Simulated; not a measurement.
# AlNH (quartet): PBE, r2SCAN, PBE0, B3LYP, wB97M-V, HSE06, B2PLYP over vertical spin and charge gaps, cc-pVDZ

How well do these functionals follow the top wave-function level for AlNH (quartet) over vertical spin and charge gaps?

Method: cc-pVDZ, all electrons in the functionals, frozen cores in the correlation of double hybrids and RPA; program: unnamed code, Gaussian basis.

The runs, in order: PBE, r2SCAN, PBE0, B3LYP, wB97M-V, HSE06, B2PLYP, at charge 0, quartet; charge 0, doublet; charge 0, sextet; charge 1, triplet; charge 1, quintet (not every functional at every point).

7 further runs of the same task are left out: 4 for a known fault of the program, 3 set aside as unsound or not needed.

**1. The system**

The geometry is a PBE0/def2-TZVP stationary point (not a proven minimum).

3 atoms, charge 0, spin multiplicity 4.

Atoms are counted from 1 here; the program's logs count them from 0.

Bond lengths: Al1–N2 1.909 Å, N2–H3 1.029 Å. Angles: Al1–N2–H3 108.4°.

No dispersion term is added; wB97M-V holds VV10 nonlocal correlation. B3LYP takes the VWN-RPA correlation. HSE06 is the plane-wave form.

The geometry shown and the zero of energy belong to the point charge 0, quartet. The yardstick, UCCSDTQ, and other wave-function levels (R restricted, U unrestricted, valence and pair active spaces) come from earlier runs.

**2. PBE, charge 0, quartet**

in.yaml

```yaml
crystal:
  periodic: [false, false, false]
  atoms:
    - {symbol: Al, position_ang: [0.000000, -0.031887, 0.689947]}
    - {symbol: N, position_ang: [0.000000, 0.120874, -1.212902]}
    - {symbol: H, position_ang: [0.000000, -0.826124, -1.614269]}
basis:
  gaussian: {orbitals: cc-pVDZ}
magnetization: {spin_polarized: true, initial_magnetization: 3}
hamiltonian: {xc: {name: PBE}}
output: {orbitals: {seedname: orbitals}}
```

Launch:

```bash
> dft run in.yaml --threads 1 --pin off --events-out ev --progress --plain --max-ram 4096MiB --backend cpu
```

Standard output (excerpt; [...] marks lines left out):

```text
Functional definition: PBE
  name "PBE"
  cite "Perdew, Burke & Ernzerhof, Phys. Rev. Lett. 77, 3865 (1996) doi:10.1103/PhysRevLett.77.3865"
  parent pbe
[...]
362 factors; integrals over basis functions are off by at most 1.3e-3 eV
[...]
mean field -8092.98539461 eV, -297.4117276295 hartree, gradient 6.5e-6 eV, S^2 3.754145; 9 other end points of the search recorded, 0 dependent functions left out
reference -8092.98542696 eV, -297.4117288183 hartree; 12, 9 occupied and 25, 28 virtual orbitals, 362 factors
Total energy: -8092.98542696 eV, -297.4117288183 hartree
```

It took 2.5 s on 1 thread of AMD EPYC 7R13, shared host.

From the report: ⟨S²⟩ of the determinant 3.754 (pure quartet: 3.75).

**3. PBE, charge 0, doublet**

Edit in.yaml of step 2 so:

```diff
@@ -8,3 +8,3 @@
   gaussian: {orbitals: cc-pVDZ}
-magnetization: {spin_polarized: true, initial_magnetization: 3}
+magnetization: {spin_polarized: true, initial_magnetization: 1}
 hamiltonian: {xc: {name: PBE}}
```

Same command.

Standard output (excerpt; [...] marks lines left out):

```text
Functional definition: PBE
  name "PBE"
  cite "Perdew, Burke & Ernzerhof, Phys. Rev. Lett. 77, 3865 (1996) doi:10.1103/PhysRevLett.77.3865"
  parent pbe
[...]
362 factors; integrals over basis functions are off by at most 1.3e-3 eV
[...]
mean field -8095.50327432 eV, -297.5042580019 hartree, gradient 6.3e-6 eV, S^2 0.765504; 4 other end points of the search recorded, 0 dependent functions left out
reference -8095.50330307 eV, -297.5042590586 hartree; 11, 10 occupied and 26, 27 virtual orbitals, 362 factors
Total energy: -8095.50330307 eV, -297.5042590586 hartree
```

It took 1.5 s on 1 thread of AMD EPYC 7R13, shared host.

From the report: ⟨S²⟩ of the determinant 0.766 (pure doublet: 0.75).

From charge 0, quartet: -58.1 kcal/mol.

**4. PBE, charge 0, sextet**

Edit in.yaml of step 3 so:

```diff
@@ -8,3 +8,3 @@
   gaussian: {orbitals: cc-pVDZ}
-magnetization: {spin_polarized: true, initial_magnetization: 1}
+magnetization: {spin_polarized: true, initial_magnetization: 5}
 hamiltonian: {xc: {name: PBE}}
```

Same command.

Standard output (excerpt; [...] marks lines left out):

```text
Functional definition: PBE
  name "PBE"
  cite "Perdew, Burke & Ernzerhof, Phys. Rev. Lett. 77, 3865 (1996) doi:10.1103/PhysRevLett.77.3865"
  parent pbe
[...]
362 factors; integrals over basis functions are off by at most 1.3e-3 eV
[...]
mean field -8088.13692419 eV, -297.2335496277 hartree, gradient 2.6e-5 eV, S^2 8.753947; 4 other end points of the search recorded, 0 dependent functions left out
reference -8088.13695736 eV, -297.2335508470 hartree; 13, 8 occupied and 24, 29 virtual orbitals, 362 factors
Total energy: -8088.13695736 eV, -297.2335508470 hartree
```

Wall time 1.5 s (1 thread of AMD EPYC 7R13, shared host).

From the report: ⟨S²⟩ of the determinant 8.754 (pure sextet: 8.75).

From charge 0, quartet: +111.8 kcal/mol.

**5. PBE, charge 1, triplet**

Edit in.yaml of step 4 so:

```diff
@@ -8,3 +8,4 @@
   gaussian: {orbitals: cc-pVDZ}
-magnetization: {spin_polarized: true, initial_magnetization: 5}
+total_charge: 1
+magnetization: {spin_polarized: true, initial_magnetization: 2}
 hamiltonian: {xc: {name: PBE}}
```

Same command.

Standard output (excerpt; [...] marks lines left out):

```text
Functional definition: PBE
  name "PBE"
  cite "Perdew, Burke & Ernzerhof, Phys. Rev. Lett. 77, 3865 (1996) doi:10.1103/PhysRevLett.77.3865"
  parent pbe
[...]
362 factors; integrals over basis functions are off by at most 1.3e-3 eV
[...]
mean field -8087.15862292 eV, -297.1975977194 hartree, gradient 6.7e-5 eV, S^2 2.011186; 0 other end points of the search recorded, 0 dependent functions left out
reference -8087.15865336 eV, -297.1975988381 hartree; 11, 9 occupied and 26, 28 virtual orbitals, 362 factors
Total energy: -8087.15865336 eV, -297.1975988381 hartree
```

Wall time 0.71 s (1 thread of AMD EPYC 7R13, shared host).

From the report: ⟨S²⟩ of the determinant 2.011 (pure triplet: 2.00).

From charge 0, quartet: +134.4 kcal/mol.

**6. PBE, charge 1, quintet**

Edit in.yaml of step 5 so:

```diff
@@ -9,3 +9,3 @@
 total_charge: 1
-magnetization: {spin_polarized: true, initial_magnetization: 2}
+magnetization: {spin_polarized: true, initial_magnetization: 4}
 hamiltonian: {xc: {name: PBE}}
```

Launched as before.

Standard output (excerpt; [...] marks lines left out):

```text
Functional definition: PBE
  name "PBE"
  cite "Perdew, Burke & Ernzerhof, Phys. Rev. Lett. 77, 3865 (1996) doi:10.1103/PhysRevLett.77.3865"
  parent pbe
[...]
362 factors; integrals over basis functions are off by at most 1.3e-3 eV
[...]
mean field -8082.25533340 eV, -297.0174051530 hartree, gradient 3.9e-6 eV, S^2 6.003754; 4 other end points of the search recorded, 0 dependent functions left out
reference -8082.25536789 eV, -297.0174064204 hartree; 12, 8 occupied and 25, 29 virtual orbitals, 362 factors
Total energy: -8082.25536789 eV, -297.0174064204 hartree
```

It took 1.4 s on 1 thread of AMD EPYC 7R13, shared host.

From the report: ⟨S²⟩ of the determinant 6.004 (pure quintet: 6.00).

From charge 0, quartet: +247.4 kcal/mol.

**7. r2SCAN, charge 0, quartet**

Edit in.yaml of step 6 so:

```diff
@@ -8,5 +8,3 @@
   gaussian: {orbitals: cc-pVDZ}
-total_charge: 1
-magnetization: {spin_polarized: true, initial_magnetization: 4}
-hamiltonian: {xc: {name: PBE}}
-output: {orbitals: {seedname: orbitals}}
+magnetization: {spin_polarized: true, initial_magnetization: 3}
+hamiltonian: {xc: {name: r2SCAN}}
```

Launched as before.

Standard output (excerpt; [...] marks lines left out):

```text
Functional definition: r2SCAN
  name "r2SCAN"
  cite "Furness, Kaplan, Ning, Perdew & Sun, J. Phys. Chem. Lett. 11, 8208 (2020) doi:10.1021/acs.jpclett.0c02405"
  cite "Furness, Kaplan, Ning, Perdew & Sun, J. Phys. Chem. Lett. 11, 9248 (2020) doi:10.1021/acs.jpclett.0c03077"
  parent r2scan
[...]
362 factors; integrals over basis functions are off by at most 1.3e-3 eV
[...]
mean field -8097.03809458 eV, -297.5606616062 hartree, gradient 9.7e-7 eV, S^2 3.759068; 5 other end points of the search recorded, 0 dependent functions left out
reference -8097.03810697 eV, -297.5606620615 hartree; 12, 9 occupied and 25, 28 virtual orbitals, 362 factors
Total energy: -8097.03810697 eV, -297.5606620615 hartree
```

It took 4.6 s on 1 thread of AMD EPYC 7R13, shared host.

From the report: ⟨S²⟩ of the determinant 3.759 (pure quartet: 3.75).

**8. r2SCAN, charge 0, doublet**

Edit in.yaml of step 7 so:

```diff
@@ -8,3 +8,3 @@
   gaussian: {orbitals: cc-pVDZ}
-magnetization: {spin_polarized: true, initial_magnetization: 3}
+magnetization: {spin_polarized: true, initial_magnetization: 1}
 hamiltonian: {xc: {name: r2SCAN}}
```

Launched as before.

Standard output (excerpt; [...] marks lines left out):

```text
Functional definition: r2SCAN
  name "r2SCAN"
  cite "Furness, Kaplan, Ning, Perdew & Sun, J. Phys. Chem. Lett. 11, 8208 (2020) doi:10.1021/acs.jpclett.0c02405"
  cite "Furness, Kaplan, Ning, Perdew & Sun, J. Phys. Chem. Lett. 11, 9248 (2020) doi:10.1021/acs.jpclett.0c03077"
  parent r2scan
[...]
362 factors; integrals over basis functions are off by at most 1.3e-3 eV
[...]
mean field -8099.30185606 eV, -297.6438533063 hartree, gradient 3.0e-6 eV, S^2 0.794844; 4 other end points of the search recorded, 0 dependent functions left out
reference -8099.30186787 eV, -297.6438537401 hartree; 11, 10 occupied and 26, 27 virtual orbitals, 362 factors
Total energy: -8099.30186787 eV, -297.6438537401 hartree
```

It took 4.6 s on 1 thread of AMD EPYC 7R13, shared host.

From the report: ⟨S²⟩ of the determinant 0.795 (pure doublet: 0.75).

From charge 0, quartet: -52.2 kcal/mol.

**9. r2SCAN, charge 0, sextet**

Edit in.yaml of step 8 so:

```diff
@@ -8,3 +8,3 @@
   gaussian: {orbitals: cc-pVDZ}
-magnetization: {spin_polarized: true, initial_magnetization: 1}
+magnetization: {spin_polarized: true, initial_magnetization: 5}
 hamiltonian: {xc: {name: r2SCAN}}
```

The command is unchanged.

Standard output (excerpt; [...] marks lines left out):

```text
Functional definition: r2SCAN
  name "r2SCAN"
  cite "Furness, Kaplan, Ning, Perdew & Sun, J. Phys. Chem. Lett. 11, 8208 (2020) doi:10.1021/acs.jpclett.0c02405"
  cite "Furness, Kaplan, Ning, Perdew & Sun, J. Phys. Chem. Lett. 11, 9248 (2020) doi:10.1021/acs.jpclett.0c03077"
  parent r2scan
[...]
362 factors; integrals over basis functions are off by at most 1.3e-3 eV
[...]
mean field -8092.58112953 eV, -297.3968711618 hartree, gradient 2.4e-5 eV, S^2 8.757456; 0 other end points of the search recorded, 0 dependent functions left out
reference -8092.58114168 eV, -297.3968716084 hartree; 13, 8 occupied and 24, 29 virtual orbitals, 362 factors
Total energy: -8092.58114168 eV, -297.3968716084 hartree
```

Run time: 1.4 s. Hardware: 1 thread of AMD EPYC 7R13, shared host.

From the report: ⟨S²⟩ of the determinant 8.757 (pure sextet: 8.75).

From charge 0, quartet: +102.8 kcal/mol.

**10. r2SCAN, charge 1, triplet**

Edit in.yaml of step 9 so:

```diff
@@ -8,3 +8,4 @@
   gaussian: {orbitals: cc-pVDZ}
-magnetization: {spin_polarized: true, initial_magnetization: 5}
+total_charge: 1
+magnetization: {spin_polarized: true, initial_magnetization: 2}
 hamiltonian: {xc: {name: r2SCAN}}
```

Launched as before.

Standard output (excerpt; [...] marks lines left out):

```text
Functional definition: r2SCAN
  name "r2SCAN"
  cite "Furness, Kaplan, Ning, Perdew & Sun, J. Phys. Chem. Lett. 11, 8208 (2020) doi:10.1021/acs.jpclett.0c02405"
  cite "Furness, Kaplan, Ning, Perdew & Sun, J. Phys. Chem. Lett. 11, 9248 (2020) doi:10.1021/acs.jpclett.0c03077"
  parent r2scan
[...]
362 factors; integrals over basis functions are off by at most 1.3e-3 eV
[...]
mean field -8091.09791150 eV, -297.3423639043 hartree, gradient 1.8e-5 eV, S^2 2.026159; 1 other end points of the search recorded, 0 dependent functions left out
reference -8091.09792343 eV, -297.3423643427 hartree; 11, 9 occupied and 26, 28 virtual orbitals, 362 factors
Total energy: -8091.09792343 eV, -297.3423643427 hartree
```

Run time: 1.6 s. Hardware: 1 thread of AMD EPYC 7R13, shared host.

From the report: ⟨S²⟩ of the determinant 2.026 (pure triplet: 2.00).

From charge 0, quartet: +137.0 kcal/mol.

**11. r2SCAN, charge 1, quintet**

Edit in.yaml of step 10 so:

```diff
@@ -9,3 +9,3 @@
 total_charge: 1
-magnetization: {spin_polarized: true, initial_magnetization: 2}
+magnetization: {spin_polarized: true, initial_magnetization: 4}
 hamiltonian: {xc: {name: r2SCAN}}
```

Launched as before.

Standard output (excerpt; [...] marks lines left out):

```text
Functional definition: r2SCAN
  name "r2SCAN"
  cite "Furness, Kaplan, Ning, Perdew & Sun, J. Phys. Chem. Lett. 11, 8208 (2020) doi:10.1021/acs.jpclett.0c02405"
  cite "Furness, Kaplan, Ning, Perdew & Sun, J. Phys. Chem. Lett. 11, 9248 (2020) doi:10.1021/acs.jpclett.0c03077"
  parent r2scan
[...]
362 factors; integrals over basis functions are off by at most 1.3e-3 eV
[...]
mean field -8086.59935554 eV, -297.1770450222 hartree, gradient 5.3e-6 eV, S^2 6.006980; 4 other end points of the search recorded, 0 dependent functions left out
reference -8086.59936857 eV, -297.1770455010 hartree; 12, 8 occupied and 25, 29 virtual orbitals, 362 factors
Total energy: -8086.59936857 eV, -297.1770455010 hartree
```

Run time: 2.9 s. Hardware: 1 thread of AMD EPYC 7R13, shared host.

From the report: ⟨S²⟩ of the determinant 6.007 (pure quintet: 6.00).

From charge 0, quartet: +240.7 kcal/mol.

**12. PBE0, charge 0, quartet**

Edit in.yaml of step 11 so:

```diff
@@ -8,4 +8,4 @@
   gaussian: {orbitals: cc-pVDZ}
-total_charge: 1
-magnetization: {spin_polarized: true, initial_magnetization: 4}
-hamiltonian: {xc: {name: r2SCAN}}
+magnetization: {spin_polarized: true, initial_magnetization: 3}
+hamiltonian: {xc: {name: PBE0}}
+output: {orbitals: {seedname: orbitals}}
```

Same command.

Standard output (excerpt; [...] marks lines left out):

```text
Functional definition: PBE0
  name "PBE0"
  cite "Adamo & Barone, J. Chem. Phys. 110, 6158 (1999) doi:10.1063/1.478522"
  cite "Perdew, Burke & Ernzerhof, Phys. Rev. Lett. 77, 3865 (1996) doi:10.1103/PhysRevLett.77.3865"
  parent pbe
[...]
362 factors; integrals over basis functions are off by at most 1.3e-3 eV
[...]
mean field -8093.69480809 eV, -297.4377980940 hartree, gradient 3.5e-6 eV, S^2 3.758330; 2 other end points of the search recorded, 0 dependent functions left out
reference -8093.69483231 eV, -297.4377989839 hartree; 12, 9 occupied and 25, 28 virtual orbitals, 362 factors
Total energy: -8093.69483231 eV, -297.4377989839 hartree
```

It took 1.6 s on 1 thread of AMD EPYC 7R13, shared host.

From the report: ⟨S²⟩ of the determinant 3.758 (pure quartet: 3.75).

**13. PBE0, charge 0, doublet**

Edit in.yaml of step 12 so:

```diff
@@ -8,3 +8,3 @@
   gaussian: {orbitals: cc-pVDZ}
-magnetization: {spin_polarized: true, initial_magnetization: 3}
+magnetization: {spin_polarized: true, initial_magnetization: 1}
 hamiltonian: {xc: {name: PBE0}}
```

Same command.

Standard output (excerpt; [...] marks lines left out):

```text
Functional definition: PBE0
  name "PBE0"
  cite "Adamo & Barone, J. Chem. Phys. 110, 6158 (1999) doi:10.1063/1.478522"
  cite "Perdew, Burke & Ernzerhof, Phys. Rev. Lett. 77, 3865 (1996) doi:10.1103/PhysRevLett.77.3865"
  parent pbe
[...]
362 factors; integrals over basis functions are off by at most 1.3e-3 eV
[...]
mean field -8095.99509697 eV, -297.5223321512 hartree, gradient 6.8e-6 eV, S^2 0.790992; 4 other end points of the search recorded, 0 dependent functions left out
reference -8095.99511913 eV, -297.5223329653 hartree; 11, 10 occupied and 26, 27 virtual orbitals, 362 factors
Total energy: -8095.99511913 eV, -297.5223329653 hartree
```

Wall time 3.1 s (1 thread of AMD EPYC 7R13, shared host).

From the report: ⟨S²⟩ of the determinant 0.791 (pure doublet: 0.75).

From charge 0, quartet: -53.0 kcal/mol.

(Part 1 of 3 ends here.)
